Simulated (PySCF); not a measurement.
**UTPSSh/ma-def2-TZVP run of SiNH4 (SMILES [NH][SiH3])**

Aim: the vertical doublet–quartet gap of SiNH4 at UTPSSh/ma-def2-TZVP, from 2 runs. 

The results are computed with PySCF 2.14.0.

## (1) Starting point

The species is SiNH4 (6 atoms), meant as a doublet with charge 0. As SMILES, `[NH][SiH3]`. The coordinates come from a PBE0-D4/def2-TZVP relaxation.

Bond lengths: N1–Si2 1.753 Å, N1–H3 1.023 Å, Si2–H4 1.491 Å, Si2–H5 1.491 Å, Si2–H6 1.481 Å. Angles: N1–Si2–H4 110.8°, N1–Si2–H5 109.1°, N1–Si2–H6 109.3°, Si2–N1–H3 111.9°, H4–Si2–H5 108.6°, H4–Si2–H6 109.5°, H5–Si2–H6 109.5°.

## (2) A single-point energy at UTPSSh/ma-def2-TZVP

Contents of input.py:

```python
# [NH][SiH3]
from pyscf import gto, dft

molecule = gto.Mole()
molecule.atom = '''
N      0.592100    -0.835200     0.909500
Si    -0.203700     0.347600    -0.110000
H      0.922800    -1.640700     0.372700
H     -1.310600    -0.282300    -0.885500
H      0.789500     0.911800    -1.068900
H     -0.748100     1.434800     0.736200
'''
molecule.spin = 1
molecule.verbose = 4
molecule.basis = 'ma-def2-tzvp'
molecule.max_memory = 1860
molecule.build()

myscf = dft.UKS(molecule)
myscf.xc = 'tpssh'
myscf.grids.level = 4
myscf.conv_tol = 1e-10
myscf.kernel()
if not myscf.converged:
    myscf = myscf.newton().run(myscf.mo_coeff, myscf.mo_occ)

energy = myscf.e_tot
print('Final energy', energy)
```

Run with:

```
$ OMP_NUM_THREADS=1 python input.py
```

Standard output:

```text
PySCF version 2.14.0

[INPUT] num. atoms = 6
[INPUT] num. electrons = 25
[INPUT] charge = 0
[INPUT] spin (= nelec alpha-beta = 2S) = 1
[INPUT] symmetry False subgroup None
[INPUT] Mole.unit = angstrom
[INPUT] Symbol           X                Y                Z      unit          X                Y                Z       unit  Magmom
[INPUT]  1 N      0.592100000000  -0.835200000000   0.909500000000 AA    1.118906838355  -1.578299259237   1.718705910292 Bohr   0.0
[INPUT]  2 Si    -0.203700000000   0.347600000000  -0.110000000000 AA   -0.384937211574   0.656868800899  -0.207869873702 Bohr   0.0
[INPUT]  3 H      0.922800000000  -1.640700000000   0.372700000000 AA    1.743839267749  -3.100473652574   0.704300926625 Bohr   0.0
[INPUT]  4 H     -1.310600000000  -0.282300000000  -0.885500000000 AA   -2.476675058855  -0.533469684965  -1.673352483302 Bohr   0.0
[INPUT]  5 H      0.789500000000   0.911800000000  -1.068900000000 AA    1.491938775344   1.723052280378  -2.019928254548 Bohr   0.0
[INPUT]  6 H     -0.748100000000   1.434800000000   0.736200000000 AA   -1.413704113787   2.711379043526   1.391216372905 Bohr   0.0

nuclear repulsion = 56.6744251402679
number of shells = 44
number of NR pGTOs = 149
number of NR cGTOs = 100
basis = ma-def2-tzvp
ecp = {}

******** <class 'pyscf.dft.uks.UKS'> ********
method = UKS
initial guess = minao
damping factor = 0
level_shift factor = 0
DIIS = <class 'pyscf.scf.diis.CDIIS'>
diis_start_cycle = 1
diis_space = 8
diis_damp = 0
SCF conv_tol = 1e-10
SCF conv_tol_grad = None
SCF max_cycles = 50
direct_scf = True
direct_scf_tol = 1e-13
number electrons alpha = 13  beta = 12
XC library pyscf.dft.libxc version 7.0.0
    S. Lehtola, C. Steigemann, M. J.T. Oliveira, and M. A.L. Marques.,  SoftwareX 7, 1–5 (2018)
XC functionals = tpssh
radial grids:
    Treutler-Ahlrichs [JCP 102, 346 (1995); DOI:10.1063/1.469408] (M4) radial grids

becke partition: Becke, JCP 88, 2547 (1988); DOI:10.1063/1.454033
pruning grids: <function nwchem_prune>
grids dens level: 4
symmetrized grids: False
atomic radii adjust function: <function treutler_atomic_radii_adjust>
small_rho_cutoff = 0
Set gradient conv threshold to 1e-05
tot grids = 119632
init E= -346.456834865589
[... the frontier-level lines of each cycle are left out ...]


cycle= 1 E= -346.621420960159  delta_E= -0.165  |g|= 0.207  |ddm|=  1.2
cycle= 2 E= -346.598859254721  delta_E= 0.0226  |g|= 0.305  |ddm|= 0.385
cycle= 3 E= -346.645128252862  delta_E= -0.0463  |g|= 0.0337  |ddm|= 0.252
cycle= 4 E= -346.645738341763  delta_E= -0.00061  |g|= 0.0101  |ddm|= 0.0269
cycle= 5 E= -346.645795429838  delta_E= -5.71e-05  |g|= 0.00228  |ddm|= 0.00947
cycle= 6 E= -346.645799404656  delta_E= -3.97e-06  |g|= 0.000617  |ddm|= 0.00242
cycle= 7 E= -346.645799788038  delta_E= -3.83e-07  |g|= 0.000206  |ddm|= 0.00087
cycle= 8 E= -346.645799833113  delta_E= -4.51e-08  |g|= 5.68e-05  |ddm|= 0.00038
cycle= 9 E= -346.645799835533  delta_E= -2.42e-09  |g|= 1.94e-05  |ddm|= 8.79e-05
cycle= 10 E= -346.645799835776  delta_E= -2.43e-10  |g|= 4.98e-06  |ddm|= 2.54e-05
cycle= 11 E= -346.645799835793  delta_E= -1.71e-11  |g|= 2.16e-06  |ddm|= 7.31e-06
Extra cycle  E= -346.645799835793  delta_E=    0  |g|= 2.88e-06  |ddm|= 3.49e-06
converged SCF energy = -346.645799835793  <S^2> = 0.75423983  2S+1 = 2.0042353
Final energy -346.64579983579347
```

Wall time 43 s (1 thread of Arm Neoverse V1, shared host); peak memory 0.54 GiB.

## (3) The quartet at the same level

Contents of input.xyz:

```xyz
6
H4NSi
N      0.592100    -0.835200     0.909500
Si    -0.203700     0.347600    -0.110000
H      0.922800    -1.640700     0.372700
H     -1.310600    -0.282300    -0.885500
H      0.789500     0.911800    -1.068900
H     -0.748100     1.434800     0.736200
```

Contents of run.py:

```python
from pyscf import gto, dft

molecule = gto.Mole()
molecule.atom = 'input.xyz'
molecule.max_memory = 1860
molecule.verbose = 4
molecule.charge = 0
molecule.spin = 3
molecule.basis = 'ma-def2-tzvp'
molecule.build()

mf = dft.UKS(molecule)
mf.xc = 'tpssh'
mf.conv_tol = 1e-10
mf.grids.level = 4
mf.kernel()
if not mf.converged:
    mf = mf.newton().run(mf.mo_coeff, mf.mo_occ)

energy = mf.e_tot
print('Final energy', energy)
```

Run with:

```
$ OMP_NUM_THREADS=1 python run.py
```

Standard output:

```text
PySCF version 2.14.0

[INPUT] num. atoms = 6
[INPUT] num. electrons = 25
[INPUT] charge = 0
[INPUT] spin (= nelec alpha-beta = 2S) = 3
[INPUT] symmetry False subgroup None
[INPUT] Mole.unit = angstrom
[INPUT] Symbol           X                Y                Z      unit          X                Y                Z       unit  Magmom
[INPUT]  1 N      0.592100000000  -0.835200000000   0.909500000000 AA    1.118906838355  -1.578299259237   1.718705910292 Bohr   0.0
[INPUT]  2 Si    -0.203700000000   0.347600000000  -0.110000000000 AA   -0.384937211574   0.656868800899  -0.207869873702 Bohr   0.0
[INPUT]  3 H      0.922800000000  -1.640700000000   0.372700000000 AA    1.743839267749  -3.100473652574   0.704300926625 Bohr   0.0
[INPUT]  4 H     -1.310600000000  -0.282300000000  -0.885500000000 AA   -2.476675058855  -0.533469684965  -1.673352483302 Bohr   0.0
[INPUT]  5 H      0.789500000000   0.911800000000  -1.068900000000 AA    1.491938775344   1.723052280378  -2.019928254548 Bohr   0.0
[INPUT]  6 H     -0.748100000000   1.434800000000   0.736200000000 AA   -1.413704113787   2.711379043526   1.391216372905 Bohr   0.0

nuclear repulsion = 56.6744251402679
number of shells = 44
number of NR pGTOs = 149
number of NR cGTOs = 100
basis = ma-def2-tzvp
ecp = {}

******** <class 'pyscf.dft.uks.UKS'> ********
method = UKS
initial guess = minao
damping factor = 0
level_shift factor = 0
DIIS = <class 'pyscf.scf.diis.CDIIS'>
diis_start_cycle = 1
diis_space = 8
diis_damp = 0
SCF conv_tol = 1e-10
SCF conv_tol_grad = None
SCF max_cycles = 50
direct_scf = True
direct_scf_tol = 1e-13
number electrons alpha = 14  beta = 11
XC library pyscf.dft.libxc version 7.0.0
    S. Lehtola, C. Steigemann, M. J.T. Oliveira, and M. A.L. Marques.,  SoftwareX 7, 1–5 (2018)
XC functionals = tpssh
radial grids:
    Treutler-Ahlrichs [JCP 102, 346 (1995); DOI:10.1063/1.469408] (M4) radial grids

becke partition: Becke, JCP 88, 2547 (1988); DOI:10.1063/1.454033
pruning grids: <function nwchem_prune>
grids dens level: 4
symmetrized grids: False
atomic radii adjust function: <function treutler_atomic_radii_adjust>
small_rho_cutoff = 0
Set gradient conv threshold to 1e-05
tot grids = 119632
init E= -346.456834865589
[... the frontier-level lines of each cycle are left out ...]


cycle= 1 E= -346.394693956964  delta_E= 0.0621  |g|= 0.196  |ddm|= 3.65


cycle= 2 E= -346.201418066046  delta_E= 0.193  |g|= 0.571  |ddm|= 2.04


cycle= 3 E= -346.413546336929  delta_E= -0.212  |g|= 0.113  |ddm|= 1.08


cycle= 4 E= -346.421252100813  delta_E= -0.00771  |g|= 0.0328  |ddm|= 0.288


cycle= 5 E= -346.422208346026  delta_E= -0.000956  |g|= 0.0117  |ddm|= 0.306


cycle= 6 E= -346.422381579275  delta_E= -0.000173  |g|= 0.00403  |ddm|= 0.0874


cycle= 7 E= -346.422414268113  delta_E= -3.27e-05  |g|= 0.00225  |ddm|= 0.0548


cycle= 8 E= -346.422420985809  delta_E= -6.72e-06  |g|= 0.000407  |ddm|= 0.0279


cycle= 9 E= -346.422421157196  delta_E= -1.71e-07  |g|= 0.000164  |ddm|= 0.00202


cycle= 10 E= -346.422421180219  delta_E= -2.3e-08  |g|= 9.29e-05  |ddm|= 0.00108


cycle= 11 E= -346.422421188539  delta_E= -8.32e-09  |g|= 2.52e-05  |ddm|= 0.000385


cycle= 12 E= -346.422421189166  delta_E= -6.27e-10  |g|= 9.45e-06  |ddm|= 0.000134


cycle= 13 E= -346.422421189272  delta_E= -1.06e-10  |g|= 2.38e-06  |ddm|= 7.13e-05


cycle= 14 E= -346.422421189278  delta_E= -5.68e-12  |g|= 1.07e-06  |ddm|= 1.24e-05


Extra cycle  E= -346.422421189278  delta_E= 2.27e-13  |g|= 8.82e-07  |ddm|= 6.14e-06
converged SCF energy = -346.422421189278  <S^2> = 3.7614247  2S+1 = 4.0057083
Final energy -346.42242118927766
```

It took 52 s on 1 thread of Arm Neoverse V1, shared host; peak memory 0.54 GiB.

## (4) What came out

Level: UTPSSh/ma-def2-TZVP.

| quantity | value |
| --- | --- |
| doublet: total energy | -346.64580 Eh |
| doublet: dipole moment | 1.43 D |
| doublet: HOMO energy (highest over α and β) | -7.31 eV |
| doublet: LUMO energy (lowest over α and β) | -4.06 eV |
| doublet: ⟨S²⟩ | 0.754 |
| quartet: total energy | -346.42242 Eh |
| quartet: dipole moment | 0.94 D |
| quartet: HOMO energy (highest over α and β) | -2.31 eV |
| quartet: ⟨S²⟩ | 3.761 |
| vertical energy of the quartet above the doublet | 6.078 eV |

In words: At this shape the quartet lies 6.08 eV (586 kJ/mol) above the doublet. Mulliken charges (doublet) run from -0.36 on N1 to +0.23 on H3.
